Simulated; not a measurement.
# AlB+ (doublet): one geometry, many settings, part 2 of 2

Gaussian basis; the settings change from run to run. Earlier steps stand in the parts before.

### Step 7. MRCISD+Q(5,6)/cc-pVDZ

in.yaml

```yaml
crystal:
  periodic: [false, false, false]
  atoms:
    - {symbol: B, position_ang: [0.000000, 0.000000, 0.000000]}
    - {symbol: Al, position_ang: [0.000000, 0.000000, 2.023407]}
basis:
  gaussian: {orbitals: cc-pVDZ}
total_charge: 1
magnetization: {spin_polarized: false, initial_magnetization: 1}
correlation: {method: fic_mrcisd_q, electrons: valence, active_space: {window: {electrons: 5, orbitals: 6}}}
accuracy: high
```

Launch:

```sh
$ dft run in.yaml --threads 1 --pin off --events-out ev --progress --plain --max-ram 2393MiB
```

Standard output, shortened:

```text
Functional definition: HF
  name "HF"
  cite "Fock, Z. Phys. 61, 126 (1930) doi:10.1007/BF01340294"
  parent pbe
[...]
614 factors; integrals over basis functions are off by at most 3.0e-9 eV
[...]
mean field -7242.68362000 eV, -266.1637137677 hartree, gradient 2.9e-8 eV, S^2 0.750000; 12 other end points of the search recorded, 0 dependent functions left out
reference -7242.65488589 eV, -266.1626578085 hartree; 9, 8 occupied and 23, 24 virtual orbitals, 614 factors
state -7244.57470548 eV, -266.2332098771 hartree
contracted CI cycle   1: correlation 0.00000000 eV, 0.0000000000 hartree, residual 7.10e0 eV
contracted CI cycle   2: correlation -1.38780118 eV, -0.0510007527 hartree, residual 1.98e0 eV
contracted CI cycle   3: correlation -1.51378388 eV, -0.0556305315 hartree, residual 8.48e-1 eV
contracted CI cycle   4: correlation -1.53632576 eV, -0.0564589304 hartree, residual 3.70e-1 eV
[...]
contracted CI cycle   7: correlation -1.60843584 eV, -0.0591089267 hartree, residual 9.04e-3 eV
contracted CI cycle   8: correlation -1.60843782 eV, -0.0591089996 hartree, residual 2.49e-3 eV
contracted CI cycle   9: correlation -1.60843797 eV, -0.0591090053 hartree, residual 7.08e-4 eV
contracted CI cycle  10: correlation -1.60843799 eV, -0.0591090058 hartree, residual 1.98e-4 eV
contracted CI cycle  11: correlation -1.60843799 eV, -0.0591090059 hartree, residual 5.35e-5 eV
contracted CI cycle  12: correlation -1.60843799 eV, -0.0591090059 hartree, residual 1.41e-5 eV
contracted CI cycle  13: correlation -1.60843799 eV, -0.0591090059 hartree, residual 3.71e-6 eV
state -7244.53169573 eV, -266.2316292982 hartree; corrected -7246.22884549 eV, -266.2939984016 hartree
state -7244.53169573 eV, -266.2316292982 hartree; corrected -7246.22884549 eV, -266.2939984016 hartree
WARN: the results are in doubt because another end's mean lies 0.043 eV lower, and its corrected mean 0.020 eV higher
Total energy: -7246.22884549 eV, -266.2939984016 hartree
In doubt: another end's mean lies 0.043 eV lower, and its corrected mean 0.020 eV higher
```

Wall time 4.3 s (1 thread of Intel Xeon Platinum 8488C, shared host).

From the report: 74 determinants; active occupations 1.96, 1.77, 0.98, 0.19, 0.05, 0.05. The program marks this result as in doubt; its last lines say why.

### Step 8. CCSDT/6-31G*

in.yaml

```yaml
crystal:
  periodic: [false, false, false]
  atoms:
    - {symbol: B, position_ang: [0.000000, 0.000000, 0.000000]}
    - {symbol: Al, position_ang: [0.000000, 0.000000, 2.023407]}
basis:
  gaussian: {orbitals: "6-31G*"}
total_charge: 1
magnetization: {spin_polarized: false, initial_magnetization: 1}
hamiltonian: {xc: {name: r2SCAN}}
correlation: {method: ccsdt, electrons: outside_noble_gas}
scf: {lower_state_search: off}
```

Same command.

Standard output, shortened:

```text
Functional definition: r2SCAN
  name "r2SCAN"
  cite "Furness, Kaplan, Ning, Perdew & Sun, J. Phys. Chem. Lett. 11, 8208 (2020) doi:10.1021/acs.jpclett.0c02405"
  cite "Furness, Kaplan, Ning, Perdew & Sun, J. Phys. Chem. Lett. 11, 9248 (2020) doi:10.1021/acs.jpclett.0c03077"
  parent r2scan
[...]
535 factors; integrals over basis functions are off by at most 2.4e-7 eV
[...]
mean field -7258.06774950 eV, -266.7290700993 hartree, gradient 4.5e-6 eV, S^2 0.750000; 0 other end points of the search recorded, 0 dependent functions left out
6 core orbitals not correlated: weight in the atoms' cores, before any rotation towards them, 1.000 or more for the frozen orbitals, at most 0.000 for the correlated occupied ones
reference -7241.84789928 eV, -266.1330015976 hartree; 3, 2 occupied and 25, 26 virtual orbitals, 535 factors
second order -2.69621457 eV of doubles, -0.17618252 eV of singles
cycle   1  -3.22126506 eV  change   -3.5e-1 eV  update   1.0e-1
[...]
cycle  21  -3.80940449 eV  change   -9.0e-9 eV  update   5.4e-7
Total energy: -7245.65730376 eV, -266.2729946304 hartree
Checks for a lower state left out: stability, starts, cluster_reference, orbital_swaps, neighbouring_geometries, increment
```

It took 2.8 s on 1 thread of Intel Xeon Platinum 8488C, shared host.

From the report: correlation -3.8094 eV; T1 0.025; largest double amplitude 0.26. The orbitals are Kohn-Sham ones, so correlation energy and T1 don't compare with those on Hartree-Fock orbitals.

### Step 9. BCCD(T) on ROHF/cc-pVDZ

in.yaml

```yaml
crystal:
  periodic: [false, false, false]
  atoms:
    - {symbol: B, position_ang: [0.000000, 0.000000, 0.000000]}
    - {symbol: Al, position_ang: [0.000000, 0.000000, 2.023407]}
basis:
  gaussian: {orbitals: cc-pVDZ}
total_charge: 1
magnetization: {spin_polarized: false, initial_magnetization: 1}
correlation: {method: bccd_t, electrons: valence, diis_vectors: 4}
```

The command is unchanged.

Standard output, shortened:

```text
Functional definition: HF
  name "HF"
  cite "Fock, Z. Phys. 61, 126 (1930) doi:10.1007/BF01340294"
  parent pbe
[...]
315 factors; integrals over basis functions are off by at most 8.9e-4 eV
[...]
mean field -7242.68360237 eV, -266.1637131199 hartree, gradient 1.6e-6 eV, S^2 0.750000; 14 other end points of the search recorded, 0 dependent functions left out
[...]
determinant -7242.68360237 eV, -266.1637131199 hartree, with singles and doubles -7245.87022639 eV, -266.2808193927 hartree
determinant -7242.65486782 eV, -266.1626571448 hartree, with singles and doubles -7245.98534430 eV, -266.2850498978 hartree
determinant -7242.61294795 eV, -266.1611166179 hartree, with singles and doubles -7245.62404355 eV, -266.2717723402 hartree
determinant -7239.98149462 eV, -266.0644124917 hartree, with singles and doubles -7243.15785307 eV, -266.1811415116 hartree
[...]
determinant -7242.61294795 eV, -266.1611166179 hartree, with singles and doubles -7245.62565438 eV, -266.2718315370 hartree
determinant -7242.29856625 eV, -266.1495633032 hartree, with singles and doubles -7245.95103304 eV, -266.2837889821 hartree
determinant -7242.29856625 eV, -266.1495633032 hartree, with singles and doubles -7245.94796794 eV, -266.2836763420 hartree
unrestricted determinant -7243.45335103 eV, -266.1920008613 hartree, S^2 1.5162
6 core orbitals not correlated: weight in the atoms' cores, before any rotation towards them, 1.000 or more for the frozen orbitals, at most 0.000 for the correlated occupied ones
reference -7242.65486782 eV, -266.1626571448 hartree; 3, 2 occupied and 23, 24 virtual orbitals, 315 factors
second order -2.26650941 eV of doubles, -0.05500409 eV of singles
cycle   1  -3.31938711 eV  change    7.7e-3 eV  update   2.2e-2
[...]
cycle  17  -3.30597723 eV  change    3.8e-6 eV  update   5.6e-6
perturbative correction -0.17370642 eV, -0.0063835930 hartree
Total energy: -7246.13455148 eV, -266.2905331603 hartree
```

Wall time 3.3 s (1 thread of Intel Xeon Platinum 8488C, shared host).

From the report: correlation -3.4797 eV; largest double amplitude 0.23.

### Step 10. CCSDT on ROHF/cc-pVDZ

in.yaml: that of step 9 with these lines changed.

```diff
@@ -9,2 +9,3 @@
 magnetization: {spin_polarized: false, initial_magnetization: 1}
-correlation: {method: bccd_t, electrons: valence, diis_vectors: 4}
+correlation: {method: ccsdt, electrons: valence}
+output: {forces: true}
```

The command is unchanged.

Standard output, shortened:

```text
Functional definition: HF
  name "HF"
  cite "Fock, Z. Phys. 61, 126 (1930) doi:10.1007/BF01340294"
  parent pbe
[...]
573 factors; integrals over basis functions are off by at most 1.9e-7 eV
[...]
mean field -7242.68361997 eV, -266.1637137667 hartree, gradient 1.6e-6 eV, S^2 0.750000; 14 other end points of the search recorded, 0 dependent functions left out
[...]
determinant -7242.68361997 eV, -266.1637137667 hartree, with singles and doubles -7245.87025282 eV, -266.2808203637 hartree
determinant -7242.65488586 eV, -266.1626578075 hartree, with singles and doubles -7245.98536852 eV, -266.2850507878 hartree
determinant -7242.61296548 eV, -266.1611172621 hartree, with singles and doubles -7245.62407035 eV, -266.2717733250 hartree
determinant -7239.98151145 eV, -266.0644131100 hartree, with singles and doubles -7243.15787298 eV, -266.1811422432 hartree
[...]
determinant -7242.29858570 eV, -266.1495640183 hartree, with singles and doubles -7245.94799300 eV, -266.2836772629 hartree
unrestricted determinant -7243.45336975 eV, -266.1920015492 hartree, S^2 1.5162
6 core orbitals not correlated: weight in the atoms' cores, before any rotation towards them, 1.000 or more for the frozen orbitals, at most 0.000 for the correlated occupied ones
reference -7242.65488586 eV, -266.1626578075 hartree; 3, 2 occupied and 23, 24 virtual orbitals, 573 factors
second order -2.26652627 eV of doubles, -0.05500418 eV of singles
cycle   1  -2.89125108 eV  change   -5.7e-1 eV  update   1.1e-1
[...]
cycle  25  -3.54217058 eV  change   -3.7e-8 eV  update   2.3e-7
[...]
Total energy: -7246.19705643 eV, -266.2928301752 hartree
Atom 0 at     0.000000     0.000000     0.000000 Å, force     0.000000     0.000000    -2.585709 eV/Å
Atom 1 at     0.000000     0.000000     2.023407 Å, force     0.000000    -0.000000     2.585709 eV/Å
Dipole moment:     0.000000     0.000000     0.120702 e Å
```

It took 9.5 s on 1 thread of Intel Xeon Platinum 8488C, shared host.

From the report: correlation -3.5422 eV; T1 0.059; largest double amplitude 0.26.

### Step 11. The runs in one table

Where basis and cores are those of an earlier FCI/cc-pVDZ run (-7246.2053 eV), and the state is the same kind, the miss against it is given. † marks a result that the program doubts.

| level | correlated | functions | energy (eV) | from FCI (meV) | time |
| --- | --- | --- | --- | --- | --- |
| MRCISD+Q(5,4)/STO-3G (beside a point charge) | valence | 14 | -7161.2519 |  | 0.48 s |
| MRCISD+Q(3,7)/STO-3G (beside a point charge) | all | 14 | -7161.5247 |  | 0.73 s |
| CASCI(1,7)/cc-pVDZ |  | 32 | -7242.6836 | 3521.7 | 0.57 s |
| MRCISD+Q(relaxed)(3,6)/cc-pVDZ | outside noble gas | 32 | -7246.2478 | -42.5 | 3.5 s |
| MRCISD+Q(5,4)/6-31G | outside noble gas | 22 | -7244.6251 |  | 0.45 s |
| MRCISD+Q(5,6)/cc-pVDZ † | valence | 32 | -7246.2288 |  | 4.3 s |
| CCSDT/6-31G* (on r2SCAN orbitals) | outside noble gas | 34 | -7245.6573 |  | 2.8 s |
| BCCD(T) on ROHF/cc-pVDZ | valence | 32 | -7246.1346 | 70.7 | 3.3 s |
| CCSDT on ROHF/cc-pVDZ | valence | 32 | -7246.1971 | 8.2 | 9.5 s |

### Step 12. Summary of results

What follows sums up all 2 parts.

| quantity | value |
| --- | --- |
| runs | 9 |
| quickest | MRCISD+Q(5,4)/6-31G, 0.45 s |
| slowest | CCSDT on ROHF/cc-pVDZ, 9.5 s |

What this shows: Total energies in different bases, with other cores or another treatment of relativity can't be set against each other. CCSDT on ROHF/cc-pVDZ took 21 times as long as MRCISD+Q(5,4)/6-31G; the jobs differ in more than the method. Among the correlated runs with a miss given, it spans -43 to +71 meV. Hartree-Fock, CASSCF and CASCI lack dynamic correlation by design.
